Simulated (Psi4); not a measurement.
# SiH3Cl (chlorosilane): a chain of runs, part 3 of 3

Psi4 1.11. The steps go on from the part before.

## Step 6: The doublet anion: a structure relaxation at UPBE0/def2-SVPD (density fitting) (run 5)

The input, clh3si.in:

```
memory 1600 MB

molecule molecule1 {
  -1 2
  Si    -0.127484     0.022807    -0.033729
  Cl     1.851214    -0.517011     0.332261
  H     -0.959698    -0.490937     1.086197
  H     -0.540598    -0.589064    -1.324348
  H     -0.194346     1.506416    -0.105745
  symmetry c1
}

set {
  basis def2-SVPD
  reference uks
  geom_maxiter 50
}

e_tot, wfn = optimize('pbe0', return_wfn=True)
```

Command:

```sh
psi4 -i clh3si.in -o clh3si.out -n 1
```

clh3si.out:

```text
Psi4 1.11 release

gradient() will perform analytic gradient computation.

   => Loading Basis Set <=

    Name: DEF2-SVPD
    Role: ORBITAL
    Keyword: BASIS

         ---------------------------------------------------------
                                   SCF
                              UKS Reference
                        1 Threads,   1525 MiB Core
         ---------------------------------------------------------

  ==> Geometry <==

    Molecular point group: c1
    Full point group: C1

    Geometry (in Angstrom), charge = -1, multiplicity = 2:

       Center              X                  Y                   Z               Mass
    ------------   -----------------  -----------------  -----------------  -----------------
         SI          -1.028817767331     0.280676521134    -0.190295347704    27.976926534650
         CL           0.949880232669    -0.259141478866     0.175694652296    34.968852682000
         H           -1.861031767331    -0.233067478866     0.929630652296     1.007825032230
         H           -1.441931767331    -0.331194478866    -1.480914347704     1.007825032230
         H           -1.095679767331     1.764285521134    -0.262311347704     1.007825032230

  Running in c1 symmetry.

  Rotational constants: A =      2.78968  B =      0.21602  C =      0.21602 [cm^-1]
  Rotational constants: A =  83632.39826  B =   6476.20507  C =   6476.20020 [MHz]
  Nuclear repulsion =   85.320226506780003

  Charge       = -1
  Multiplicity = 2
  Electrons    = 35
  Nalpha       = 18
  Nbeta        = 17

  ==> Algorithm <==

  SCF Algorithm Type is DF.
  DIIS enabled.
  MOM disabled.
  Fractional occupation disabled.
  Guess Type is SAD.
  Energy threshold   = 1.00e-08
  Density threshold  = 1.00e-08
  Integral threshold = 1.00e-12

  ==> Primary Basis <==

  Basis Set: DEF2-SVPD
    Blend: DEF2-SVPD
    Number of shells: 33
    Number of basis functions: 75
    Number of Cartesian functions: 79
    Spherical Harmonics?: true
    Max angular momentum: 2

  ==> DFT Potential <==

   => LibXC <=

    Version 7.1.2

   => Composite Functional: PBE0 <=

    PBE0 Hyb-GGA Exchange-Correlation Functional

    Deriv               =              1
    GGA                 =           TRUE
    Meta                =          FALSE

    Exchange Hybrid     =           TRUE
    MP2 Hybrid          =          FALSE

   => Exchange Functionals <=

    0.7500   Perdew, Burke & Ernzerhof

   => Exact (HF) Exchange <=

    0.2500               HF

   => Correlation Functionals <=

    1.0000   Perdew, Burke & Ernzerhof

   => LibXC Density Thresholds  <==

    XC_HYB_GGA_XC_PBEH:  1.00E-15

   => Molecular Quadrature <=

    Radial Scheme          =       TREUTLER
    Pruning Scheme         =           NONE
    Nuclear Scheme         =       TREUTLER

    Blocking Scheme        =         OCTREE
    BS radius alpha        =              1
    Pruning alpha          =              1
    Radial Points          =             75
    Spherical Points       =            302
    Total Points           =         109263
    Total Blocks           =            882
    Max Points             =            255
    Max Functions          =             75
    Weights Tolerance      =       1.00E-15

   => Loading Basis Set <=

    Name: (DEF2-SVPD AUX)
    Role: JKFIT
    Keyword: DF_BASIS_SCF

  ==> Integral Setup <==

  DFHelper Memory: AOs need 0.015 GiB; user supplied 0.902 GiB.
  SCF_SUBTYPE=INCORE selected. In-core MEM_DF algorithm will be used.
  Using in-core AOs.

  ==> MemDFJK: Density-Fitted J/K Matrices <==

    J tasked:                   Yes
    K tasked:                   Yes
    wK tasked:                   No
    Memory [MiB]:               923
    Algorithm:                 Core
    Schwarz Cutoff:           1E-12
    Mask sparsity (%):       0.1778
    Fitting Condition:        1E-10

   => Auxiliary Basis Set <=

  Basis Set: (DEF2-SVPD AUX)
    Blend: DEF2-UNIVERSAL-JKFIT
    Number of shells: 94
    Number of basis functions: 310
    Number of Cartesian functions: 370
    Spherical Harmonics?: true
    Max angular momentum: 4

  Cached 100.0% of DFT collocation blocks in 0.216 [GiB].

  Minimum eigenvalue in the overlap matrix is 5.3990597725E-04.
  Reciprocal condition number of the overlap matrix is 8.2398947865E-05.
    Using symmetric orthogonalization.

  ==> Pre-Iterations <==

  SCF Guess: Superposition of Atomic Densities via on-the-fly atomic UHF (no occupation information).

   -------------------------
    Irrep   Nso     Nmo
   -------------------------
     A         75      75
   -------------------------
    Total      75      75
   -------------------------

  ==> Iterations <==

                           Total Energy        Delta E     RMS |[F,P]|

[... 1 line left out ...]
   @DF-UKS iter   1:  -750.87058451475104   -1.13432e-01   4.69551e-03 DIIS/ADIIS
[... 6 lines left out ...]
   @DF-UKS iter   8:  -750.98063707943004   -4.81950e-05   7.29919e-06 DIIS
[... 14 lines left out ...]
   @Spin Contamination Metric:   1.729351731E-03
[... 54 lines left out ...]
    Nuclear Repulsion Energy =             85.3202265067800028
[... 29 lines left out ...]
 Dipole X            :          6.8984722           -5.0155752            1.8828971
[... 132 lines left out ...]
	  Convergence Criteria     1.00e-06 *    3.00e-04 *             o    1.20e-03 *             o~
[... 137 lines left out ...]
   @DF-UKS iter   4:  -750.99139305961069   -9.58665e-06   1.44022e-05 DIIS
[... 6 lines left out ...]
   @DF-UKS iter  11:  -750.99139631243838   -5.88898e-11   4.51974e-09 DIIS
[... 15 lines left out ...]
    Final Occupation by Irrep:
[... 15 lines left out ...]
    VV10 Nonlocal Energy =                  0.0000000000000000
[... 119 lines left out ...]
	Measures of convergence in internal coordinates in au.
[... 117 lines left out ...]
   @DF-UKS iter   2:  -750.99974016521742   -2.23785e-04   5.85070e-04 DIIS/ADIIS
[... 6 lines left out ...]
   @DF-UKS iter   9:  -751.00131399232293   -1.14642e-09   7.51233e-08 DIIS
[... 14 lines left out ...]
   @S   Expected:                5.000000000E-01
[... 16 lines left out ...]
    DFT Exchange-Correlation Energy =     -37.8646477506543988
[... 71 lines left out ...]
    Weights Tolerance      =       1.00E-15
[... 165 lines left out ...]
   @DF-UKS iter   0:  -750.98066351101113   -7.50981e+02   3.07483e-03
[... 6 lines left out ...]
   @DF-UKS iter   7:  -751.00773094970077   -1.60622e-08   2.44501e-07 DIIS
[... 14 lines left out ...]
   @S^2 Observed:                7.532016628E-01
[... 16 lines left out ...]
    Two-Electron Energy =                 404.1684372844837867
[... 29 lines left out ...]
 Dipole Z            :          1.1378555           -1.1224060            0.0154496
[... 206 lines left out ...]
                           Total Energy        Delta E     RMS |[F,P]|
[... 7 lines left out ...]
   @DF-UKS iter   6:  -751.01079556760794   -1.06188e-07   1.33931e-06 DIIS
[... 14 lines left out ...]
   @S^2 Expected:                7.500000000E-01
[... 16 lines left out ...]
    One-Electron Energy =               -1181.9793647597693962
[... 29 lines left out ...]
 Dipole Y            :         -1.7076270            1.7950491            0.0874222
[... 170 lines left out ...]
    Weights Tolerance      =       1.00E-15
[... 43 lines left out ...]
   @DF-UKS iter   5:  -751.01111339715419   -1.17220e-07   6.62221e-07 DIIS
[... 14 lines left out ...]
   @Spin Contamination Metric:   3.252640286E-03
[... 16 lines left out ...]
    Nuclear Repulsion Energy =             67.2041734561629909
[... 29 lines left out ...]
 Dipole X            :          6.3686457           -6.7818539           -0.4132082
[... 101 lines left out ...]
	  Convergence Criteria     1.00e-06 *    3.00e-04 *             o    1.20e-03 *             o
[... 95 lines left out ...]
   @DF-UKS iter   4:  -751.01113850481045   -5.97413e-09   4.46152e-07 DIIS
[... 14 lines left out ...]
   @S^2 Expected:                7.500000000E-01
[... 16 lines left out ...]
    One-Electron Energy =               -1179.7467869127581253
[... 29 lines left out ...]
 Dipole Y            :         -1.7419502            1.8513069            0.1093566
[... 170 lines left out ...]
    Weights Tolerance      =       1.00E-15
[... 37 lines left out ...]
   @DF-UKS iter   5:  -751.01118155740164   -3.02482e-08   1.22816e-06 DIIS
[... 14 lines left out ...]
   @S^2 Expected:                7.500000000E-01
[... 16 lines left out ...]
    One-Electron Energy =               -1180.3908795707516219
[... 29 lines left out ...]
 Dipole Y            :         -1.7609866            1.8545882            0.0936016
[... 170 lines left out ...]
    Weights Tolerance      =       1.00E-15
[... 43 lines left out ...]
   @DF-UKS iter   5:  -751.01118725097854   -1.70689e-09   1.53806e-07 DIIS
[... 14 lines left out ...]
   @S^2 Observed:                7.531894636E-01
[... 16 lines left out ...]
    Two-Electron Energy =                 399.7775574316229950
[... 29 lines left out ...]
 Dipole Z            :          1.1899088           -1.2518169           -0.0619082
[... 189 lines left out ...]
                           Total Energy        Delta E     RMS |[F,P]|
[... 7 lines left out ...]
   @DF-UKS iter   6:  -751.01118775244697   -1.68598e-10   2.78439e-08 DIIS
[... 14 lines left out ...]
   @S   Observed:                5.000000000E-01
[... 39 lines left out ...]
    Final Occupation by Irrep:
              A
    DOCC [    17 ]
    SOCC [     1 ]
    NA   [    18 ]
    NB   [    17 ]

  @DF-UKS Final Energy:  -751.01118775245232

   => Energetics <=

    Nuclear Repulsion Energy =             67.7819102334750880
    One-Electron Energy =               -1180.7542740670512558
    Two-Electron Energy =                 399.8081210575844580
    DFT Exchange-Correlation Energy =     -37.8469449764606480
    Empirical Dispersion Energy =           0.0000000000000000
    VV10 Nonlocal Energy =                  0.0000000000000000
    Total Energy =                       -751.0111877524523152

  UHF NO Occupations:
  HONO-2 :   16  A 1.9996353
  HONO-1 :   17  A 1.9993327
  HONO-0 :   18  A 1.0000000
  LUNO+0 :   19  A 0.0006673
  LUNO+1 :   20  A 0.0003647
  LUNO+2 :   21  A 0.0002303
  LUNO+3 :   22  A 0.0002302

Computation Completed

Properties will be evaluated at   0.000000,   0.000000,   0.000000 [a0]

Properties computed using the SCF density matrix

 Multipole Moments:

 ------------------------------------------------------------------------------------
     Multipole            Electronic (a.u.)      Nuclear  (a.u.)        Total (a.u.)
 ------------------------------------------------------------------------------------

 L = 1.  Multiply by 2.5417464519 to convert [e a0] to [Debye]
 Dipole X            :          6.4443756           -6.7715101           -0.3271344
 Dipole Y            :         -1.7580283            1.8472530            0.0892247
 Dipole Z            :          1.1920686           -1.2525868           -0.0605182
 Magnitude           :                                                    0.3444422

 ------------------------------------------------------------------------------------

	total time  =          4 seconds =       0.07 minutes

         ------------------------------------------------------------
                                   SCF GRAD
         ------------------------------------------------------------

  ==> Geometry <==

    Molecular point group: c1
    Full point group: C1

    Geometry (in Angstrom), charge = -1, multiplicity = 2:

       Center              X                  Y                   Z               Mass
    ------------   -----------------  -----------------  -----------------  -----------------
         SI          -1.376180378082     0.375394777861    -0.254589265698    27.976926534650
         CL           1.272460153630    -0.347105513182     0.235397675140    34.968852682000
         H           -2.367196332772    -0.075361810753     0.802189087801     1.007825032230
         H           -1.959324087646    -0.170851233234    -1.544416909454     1.007825032230
         H           -1.622105708368     1.869004085624    -0.358123335790     1.007825032230

  Nuclear repulsion =   67.781910233475088

   => Molecular Quadrature <=

    Radial Scheme          =       TREUTLER
    Pruning Scheme         =           NONE
    Nuclear Scheme         =       TREUTLER

    Blocking Scheme        =         OCTREE
    BS radius alpha        =              1
    Pruning alpha          =              1
    Radial Points          =             75
    Spherical Points       =            302
    Total Points           =         109495
    Total Blocks           =            886
    Max Points             =            256
    Max Functions          =             75
    Weights Tolerance      =       1.00E-15

  -Total Gradient:
     Atom            X                  Y                   Z
    ------   -----------------  -----------------  -----------------
       1        0.000035108539    -0.000008570579     0.000008583499
       2       -0.000003119072     0.000000353366    -0.000001028703
       3       -0.000012007649     0.000007835859    -0.000009763989
       4       -0.000014585943     0.000006669770     0.000003877368
       5       -0.000017602106    -0.000004546730    -0.000002670700

	total time  =          1 seconds =       0.02 minutes

    			-----------------------------------------

    			 OPTKING 3.0: for geometry optimizations

    			        with contributions from

    			-----------------------------------------

	                            ===> Fragment 1 <==

	 Z (Atomic Numbers)          Masses                          Geom
	      14.000000            27.976927         -2.60060401  0.70939332 -0.48110399
	      17.000000            34.968853          2.40460120 -0.65593436  0.44483714
	       1.000000             1.007825         -4.47335275 -0.14241318  1.51591768
	       1.000000             1.007825         -3.70258592 -0.32286204 -2.91852498
	       1.000000             1.007825         -3.06533554  3.53190585 -0.67675502

	 - Coordinate -           - BOHR/RAD -       - ANG/DEG -
	 R(1,2)           =         5.270063           2.788797
	 R(1,3)           =         2.867204           1.517259
	 R(1,4)           =         2.867218           1.517266
[... 18 lines of this table left out ...]
	 O(5,1,3,4)       =        -1.182824         -67.770805

	        --- Internal Coordinate Step in ANG or DEG, aJ/ANG or AJ/DEG ---
	-------------------------------------------------------------------------------
	           Coordinate      Previous         Force          Change          New
	           ----------      --------        ------          ------        ------
	               R(1,2)       2.78880        0.00001        0.00017       2.78896
	               R(1,3)       1.51726        0.00002       -0.00002       1.51724
	               R(1,4)       1.51727        0.00001       -0.00003       1.51724
[... 18 lines of this table left out ...]
	           O(5,1,3,4)     -67.77081        0.00000        0.03590     -67.73490
	-------------------------------------------------------------------------------

	                                 ==> Convergence Check <==

	Measures of convergence in internal coordinates in au.

	Criteria marked as inactive (o), active & met (*), and active & unmet ( ).

	----------------------------------------------------------------------------------------------
	   Step    Total Energy     Delta E     Max Force     RMS Force      Max Disp      RMS Disp
	----------------------------------------------------------------------------------------------
	  Convergence Criteria     1.00e-06 *    3.00e-04 *             o    1.20e-03 *             o
	----------------------------------------------------------------------------------------------
	    10    -751.01118775   -5.01e-07 *    1.01e-05 *    5.12e-06 o    6.27e-04 *    3.26e-04 o  ~
	----------------------------------------------------------------------------------------------

Next Geometry in Ang
	Fragment 1 (Ang)

	   Si  -1.3764303210   0.3754603869  -0.2546378024
	   Cl   1.2723677065  -0.3470761747   0.2353842610
	    H  -2.3671239786  -0.0754656806   0.8023398329
	    H  -1.9592145677  -0.1709569584  -1.5445247538
	    H  -1.6219451925   1.8691187332  -0.3581042857

    Final optimized geometry and variables:
    Molecular point group: c1
    Full point group: C1

    Geometry (in Angstrom), charge = -1, multiplicity = 2:

    SI          -1.376180378082     0.375394777861    -0.254589265698
    CL           1.272460153630    -0.347105513182     0.235397675140
    H           -2.367196332772    -0.075361810753     0.802189087801
    H           -1.959324087646    -0.170851233234    -1.544416909454
    H           -1.622105708368     1.869004085624    -0.358123335790

    Psi4 run time: 0:00:55.89

[set-up sections that repeat, and orbital energies of the middle runs, are left out above]
```

On the terminal:

```text
Optimizer: Optimization complete!
```

Run time: 57 s. Hardware: 1 thread of Intel Xeon Platinum 8375C at 2.90GHz (Ice Lake), shared host; peak memory 0.48 GiB.

The path in brief:

| step | energy from the first frame kept (eV) | largest force (eV/Å) |
| --- | --- | --- |
| 0 | 0.0000 | 3.1452 |
| 1 | -0.2926 | 1.9928 |
| 2 | -0.5625 | 1.0770 |
| 3 | -0.7371 | 0.4922 |
| 4 | -0.8205 | 0.2098 |
| 5 | -0.8291 | 0.1456 |
| 6 | -0.8298 | 0.1238 |
| 7 | -0.8310 | 0.0188 |
| 8 | -0.8311 | 0.0196 |
| 9 | -0.8312 | 0.0019 |

After the run. Bond lengths: Si1–H3 1.517 Å, Si1–H4 1.517 Å, Si1–H5 1.517 Å. Angles: H3–Si1–H4 103.5°, H3–Si1–H5 103.5°, H4–Si1–H5 103.5°. A long bond or contact: Si1–Cl2 2.789 Å.

## Step 7: What came out

This closing draws on all 3 parts.

```
                                                               quantity          value
                         run 1, PBE0/def2-SVPD: total energy at the end  -751.02411 Eh
                                   run 1, PBE0/def2-SVPD: dipole moment         1.56 D
                                     run 1, PBE0/def2-SVPD: HOMO energy       -9.05 eV
                                     run 1, PBE0/def2-SVPD: LUMO energy       -0.39 eV
                                   run 1, PBE0/def2-SVPD: HOMO–LUMO gap        8.67 eV
                                    doublet cation, run 2: total energy  -750.60187 Eh
              doublet cation, run 2: HOMO energy (highest over α and β)      -15.80 eV
               doublet cation, run 2: LUMO energy (lowest over α and β)      -13.91 eV
                                            doublet cation, run 2: ⟨S²⟩          0.757
                         doublet cation, run 3: total energy at the end  -750.61285 Eh
              doublet cation, run 3: HOMO energy (highest over α and β)      -15.97 eV
               doublet cation, run 3: LUMO energy (lowest over α and β)      -12.60 eV
                                            doublet cation, run 3: ⟨S²⟩          0.756
                                     doublet anion, run 4: total energy  -750.98064 Eh
               doublet anion, run 4: HOMO energy (highest over α and β)        2.77 eV
                doublet anion, run 4: LUMO energy (lowest over α and β)        4.37 eV
                                             doublet anion, run 4: ⟨S²⟩          0.752
                          doublet anion, run 5: total energy at the end  -751.01119 Eh
               doublet anion, run 5: HOMO energy (highest over α and β)        0.20 eV
                doublet anion, run 5: LUMO energy (lowest over α and β)        2.93 eV
                                             doublet anion, run 5: ⟨S²⟩          0.753
 adiabatic electron affinity (to the doublet anion, no zero-point term)      -0.352 eV
adiabatic ionisation energy (to the doublet cation, no zero-point term)      11.191 eV
```

What this shows: The adiabatic electron affinity (to the doublet anion, no zero-point term) is −0.35 eV (−33.9 kJ/mol). A negative value puts this state of the anion above the relaxed parent: the electron is not bound at this level, and such a value depends on the basis. The second species lost a bond as it relaxed, so this leads to another structure. The adiabatic ionisation energy (to the doublet cation, no zero-point term) is 11.19 eV (1080 kJ/mol). The optimisation (run 1, PBE0/def2-SVPD) took 5 steps and changed the energy by -0.009 eV. At PBE0/def2-SVPD: Experiment gives 1.31 D for the dipole moment (NIST CCCBDB), so the computed value is 0.25 D (19 %) too high.
